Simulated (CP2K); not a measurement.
**C2H6S (dimethyl sulfide): SVWN5/cc-pVDZ**

Aim: the vertical ionisation energy of C2H6S (dimethyl sulfide) at SVWN5/cc-pVDZ, from 2 runs. 

Program for the calculation: CP2K 2026.2.

**What was measured.**

NIST CCCBDB quotes, for the gas: dipole moment 1.5 D.

The results are compared with them further down.

### 1 Starting point

C2H6S: 9 atoms, total charge 0, spin state singlet. As SMILES, `CSC`. The coordinates come from a PBE0-D4/def2-TZVP relaxation.

Bond lengths: C1–S2 1.795 Å, S2–C3 1.795 Å, C1–H4 1.092 Å, C1–H5 1.090 Å, C1–H6 1.092 Å, C3–H7 1.092 Å, C3–H8 1.090 Å, C3–H9 1.092 Å. Some angles: C1–S2–C3 99.4°, S2–C1–H4 111.2°, S2–C1–H5 107.2°, S2–C1–H6 111.2°, S2–C3–H7 111.2°, S2–C3–H8 107.2°, S2–C3–H9 111.2°, H4–C1–H5 108.7°, H4–C1–H6 109.7°, H5–C1–H6 108.7°.

### 2 A single-point energy at SVWN5/cc-pVDZ

mol.inp reads:

```
&GLOBAL
    PROJECT_NAME mol
    RUN_TYPE ENERGY
    PRINT_LEVEL MEDIUM
&END GLOBAL

&FORCE_EVAL
    METHOD QUICKSTEP
    &DFT
        BASIS_SET_FILE_NAME ./cc_pvdz.basis
        POTENTIAL_FILE_NAME POTENTIAL
        &QS
            METHOD GAPW
            EPS_DEFAULT 1.0E-10
        &END QS
        &MGRID
            CUTOFF 280
            REL_CUTOFF 50
            NGRIDS 4
        &END MGRID
        &POISSON
            PERIODIC NONE
            POISSON_SOLVER MULTIPOLE
        &END POISSON
        &SCF
            SCF_GUESS ATOMIC
            EPS_SCF 1.0E-07
            MAX_SCF 100
            ADDED_MOS 10
            &DIAGONALIZATION
                ALGORITHM STANDARD
            &END DIAGONALIZATION
            &MIXING
                METHOD DIRECT_P_MIXING
                ALPHA 0.4
            &END MIXING
        &END SCF
        &XC
            &XC_FUNCTIONAL
                &LDA_X
                &END LDA_X
                &LDA_C_VWN
                &END LDA_C_VWN
            &END XC_FUNCTIONAL
        &END XC
        &PRINT
            &MOMENTS
                PERIODIC F
                REFERENCE COM
                MAX_MOMENT 1
            &END MOMENTS
            &MO ON
                ENERGIES T
                OCCUPATION_NUMBERS T
                NDIGITS 6
                &EACH
                    QS_SCF 0
                &END EACH
                ADD_LAST NUMERIC
            &END MO
            &LOWDIN ON
            &END LOWDIN
            &HIRSHFELD OFF
            &END HIRSHFELD
            &MO_MOLDEN ON
                NDIGITS 8
            &END MO_MOLDEN
        &END PRINT
    &END DFT
    &SUBSYS
        &CELL
            ABC 9.7 10.5 10.2
            PERIODIC NONE
        &END CELL
        &COORD
            C     -0.474900     1.046900    -0.732500
            S      0.826500    -0.185400    -0.836000
            C      0.522600    -1.063400     0.700100
            H     -1.461300     0.579200    -0.706700
            H     -0.404700     1.666000    -1.627400
            H     -0.347400     1.684100     0.145100
            H     -0.474300    -1.508800     0.710500
            H      1.262800    -1.861300     0.767400
            H      0.639300    -0.403800     1.562500
        &END COORD
        &TOPOLOGY
            &CENTER_COORDINATES
            &END CENTER_COORDINATES
        &END TOPOLOGY
        &KIND C
            BASIS_SET cc-pVDZ
            POTENTIAL ALL
            LEBEDEV_GRID 194
            RADIAL_GRID 100
        &END KIND
        &KIND S
            BASIS_SET cc-pVDZ
            POTENTIAL ALL
            LEBEDEV_GRID 194
            RADIAL_GRID 100
        &END KIND
        &KIND H
            BASIS_SET cc-pVDZ
            POTENTIAL ALL
            LEBEDEV_GRID 194
            RADIAL_GRID 100
        &END KIND
    &END SUBSYS
&END FORCE_EVAL
```

Run with:

```bash
$ OMP_NUM_THREADS=1 cp2k.psmp -i mol.inp -o mol.out
```

What it wrote:

```text
CP2K| version string:                                       CP2K version 2026.2
[...]
 GLOBAL| Method name                                                        CP2K
[...]
 GLOBAL| Run type                                                         ENERGY
[...]
 DFT| Spin restricted Kohn-Sham (RKS) calculation                            RKS
 DFT| Multiplicity                                                             1
[...]
 DFT| Charge                                                                   0
[...]
 FUNCTIONAL| LDA_X:
[...]
 FUNCTIONAL| LDA_C_VWN:
[...]
 QS| Method:                                                                GAPW
[...]
 QS| Density cutoff [a.u.]:                                                140.0
[...]
 QS| Relative density cutoff [a.u.]:                                        25.0
[...]
                             - Atoms:                                          9
[...]
                             - Spherical basis functions:                     76
[...]
 Number of electrons:                                                         34
[...]
     1 P_Mix/Diag. 0.40E+00    1.1     0.90893085      -476.1869804323 -4.76E+02
[...]
    15 DIIS/Diag.  0.19E-07    0.9     0.00000002      -475.8613316668 -7.96E-13
  *** SCF run converged in    15 steps ***
[...]
  Overlap energy of the core charge distribution:               0.00000510083496
  Self energy of the core charge distribution:               -238.63182912015878
  Core Hamiltonian energy:                                   -239.94321681370050
  Hartree energy:                                              72.72130619809525
  Exchange-correlation energy:                                -10.74231277319736
[...]
                     Mulliken Population Analysis
 #  Atom  Element  Kind  Atomic population                           Net charge
       1     C        1          6.245958                             -0.245958
       2     S        2         16.071061                             -0.071061
       3     C        1          6.245884                             -0.245884
       4     H        3          0.907045                              0.092955
       5     H        3          0.902877                              0.097123
       6     H        3          0.908398                              0.091602
       7     H        3          0.907974                              0.092026
       8     H        3          0.903025                              0.096975
       9     H        3          0.907779                              0.092221
 # Total charge                             34.000000                  0.000000
[...]
  Dipole moment [Debye]
    X= -0.1065971E+01 Y=  0.2342179E+00 Z=  0.1081046E+01  Total=      1.5361681
 ENERGY| Total FORCE_EVAL ( QS ) energy [hartree]           -475.861331666766716
[...]
```

Wall time 17 s (1 thread of Intel Xeon Platinum 8259CL at 2.50GHz (Skylake/Cascade Lake), shared host); peak memory 0.58 GiB.

### 3 The doublet cation, same level

calc.inp reads:

```
&GLOBAL
    PROJECT_NAME calc
    RUN_TYPE ENERGY
    PRINT_LEVEL MEDIUM
&END GLOBAL

&FORCE_EVAL
    METHOD QUICKSTEP
    &DFT
        BASIS_SET_FILE_NAME ./cc_pvdz.basis
        POTENTIAL_FILE_NAME POTENTIAL
        CHARGE 1
        MULTIPLICITY 2
        SPIN_POLARIZED T
        ! Quickstep
        &QS
            METHOD GAPW
            EPS_DEFAULT 1.0E-10
        &END QS
        ! real-space grids
        &MGRID
            CUTOFF 280
            REL_CUTOFF 50
            NGRIDS 4
        &END MGRID
        ! cluster boundary conditions
        &POISSON
            PERIODIC NONE
            POISSON_SOLVER MULTIPOLE
        &END POISSON
        &SCF
            SCF_GUESS ATOMIC
            EPS_SCF 1.0E-06
            MAX_SCF 30
            &OT
                MINIMIZER DIIS
                PRECONDITIONER FULL_ALL
            &END OT
            &OUTER_SCF
                EPS_SCF 1.0E-06
                MAX_SCF 8
            &END OUTER_SCF
        &END SCF
        ! functional
        &XC
            &XC_FUNCTIONAL
                &LDA_X
                &END LDA_X
                &LDA_C_VWN
                &END LDA_C_VWN
            &END XC_FUNCTIONAL
        &END XC
        &PRINT
            &MOMENTS
                PERIODIC F
                REFERENCE COM
                MAX_MOMENT 1
            &END MOMENTS
            &MO_CUBES
                NLUMO 1
                NHOMO -1
                WRITE_CUBE F
            &END MO_CUBES
            &LOWDIN ON
            &END LOWDIN
            &HIRSHFELD OFF
            &END HIRSHFELD
        &END PRINT
    &END DFT
    &SUBSYS
        ! vacuum box
        &CELL
            ABC 9.7 10.5 10.2
            PERIODIC NONE
        &END CELL
        &COORD
            C     -0.474900     1.046900    -0.732500
            S      0.826500    -0.185400    -0.836000
            C      0.522600    -1.063400     0.700100
            H     -1.461300     0.579200    -0.706700
            H     -0.404700     1.666000    -1.627400
            H     -0.347400     1.684100     0.145100
            H     -0.474300    -1.508800     0.710500
            H      1.262800    -1.861300     0.767400
            H      0.639300    -0.403800     1.562500
        &END COORD
        &TOPOLOGY
            &CENTER_COORDINATES
            &END CENTER_COORDINATES
        &END TOPOLOGY
        &KIND C
            BASIS_SET cc-pVDZ
            POTENTIAL ALL
            LEBEDEV_GRID 194
            RADIAL_GRID 100
        &END KIND
        &KIND S
            BASIS_SET cc-pVDZ
            POTENTIAL ALL
            LEBEDEV_GRID 194
            RADIAL_GRID 100
        &END KIND
        &KIND H
            BASIS_SET cc-pVDZ
            POTENTIAL ALL
            LEBEDEV_GRID 194
            RADIAL_GRID 100
        &END KIND
    &END SUBSYS
&END FORCE_EVAL
```

Run with:

```bash
$ OMP_NUM_THREADS=1 cp2k.psmp -i calc.inp -o calc.out
```

What it wrote:

```text
CP2K| version string:                                       CP2K version 2026.2
[...]
 GLOBAL| Method name                                                        CP2K
[...]
 GLOBAL| Run type                                                         ENERGY
[...]
 DFT| Spin unrestricted (spin-polarized) Kohn-Sham calculation               UKS
 DFT| Multiplicity                                                             2
[...]
 DFT| Charge                                                                   1
[...]
 FUNCTIONAL| LDA_X:
[...]
 FUNCTIONAL| LDA_C_VWN:
[...]
 QS| Method:                                                                GAPW
[...]
 QS| Density cutoff [a.u.]:                                                140.0
[...]
 QS| Relative density cutoff [a.u.]:                                        25.0
[...]
                             - Atoms:                                          9
[...]
                             - Spherical basis functions:                     76
[...]
 Number of electrons:                                                         17
[...]
     1 OT DIIS     0.15E+00    1.3     0.28949653      -430.4234589622 -4.30E+02
[...]
    15 OT DIIS     0.15E+00    1.6     0.00000041      -475.5458518239 -6.75E-10
  *** SCF run converged in    15 steps ***
[...]
  Overlap energy of the core charge distribution:               0.00000510083496
  Self energy of the core charge distribution:               -238.63182912015878
  Core Hamiltonian energy:                                   -240.26231275052078
  Hartree energy:                                              73.06489113527094
  Exchange-correlation energy:                                -10.42224551799534
[...]
                     Mulliken Population Analysis
 #  Atom  Element  Kind  Atomic population (alpha,beta) Net charge  Spin moment
       1     C        1         3.144676     3.140512    -0.285188     0.004165
       2     S        2         8.194490     7.352099     0.453411     0.842392
       3     C        1         3.144796     3.140647    -0.285443     0.004148
       4     H        3         0.424739     0.386516     0.188745     0.038223
       5     H        3         0.408546     0.410369     0.181085    -0.001823
       6     H        3         0.424750     0.386482     0.188768     0.038269
       7     H        3         0.424703     0.386489     0.188808     0.038213
       8     H        3         0.408621     0.410445     0.180934    -0.001824
       9     H        3         0.424679     0.386441     0.188880     0.038238
 # Total charge and spin       17.000000    16.000000     1.000000     1.000000
[...]
  Dipole moment [Debye]
    X= -0.1162977E+01 Y=  0.2535677E+00 Z=  0.1180168E+01  Total=      1.6761887
[...]
 HOMO - LUMO gap [eV] :    2.310518
 ENERGY| Total FORCE_EVAL ( QS ) energy [hartree]           -475.545851823865348
[...]
```

It took 76 s on 1 thread of Intel Xeon Platinum 8259CL at 2.50GHz (Skylake/Cascade Lake), shared host; peak memory 0.63 GiB.

### 4 What came out

At SVWN5/cc-pVDZ:

| quantity | value |
| --- | --- |
| singlet C2H6S: total energy | -475.86133 Eh |
| singlet C2H6S: dipole moment | 1.54 D |
| singlet C2H6S: HOMO energy | -4.87 eV |
| singlet C2H6S: LUMO energy | 0.44 eV |
| singlet C2H6S: HOMO–LUMO gap | 5.31 eV |
| doublet cation: total energy | -475.54585 Eh |
| doublet cation: HOMO energy (highest over α and β) | -13.31 eV |
| doublet cation: LUMO energy (lowest over α and β) | -12.24 eV |
| doublet cation: ⟨S²⟩ | 0.751 |
| vertical ionisation energy (to the doublet cation) | 8.585 eV |

What this shows: Removing an electron at fixed nuclei costs 8.58 eV (828 kJ/mol). The negative HOMO energy of the first species, 4.87 eV, lies 3.71 eV below that difference. At SVWN5/cc-pVDZ: Experiment gives 1.50 D for the dipole moment (NIST CCCBDB), so the computed value is 0.04 D (2.4 %) too high.
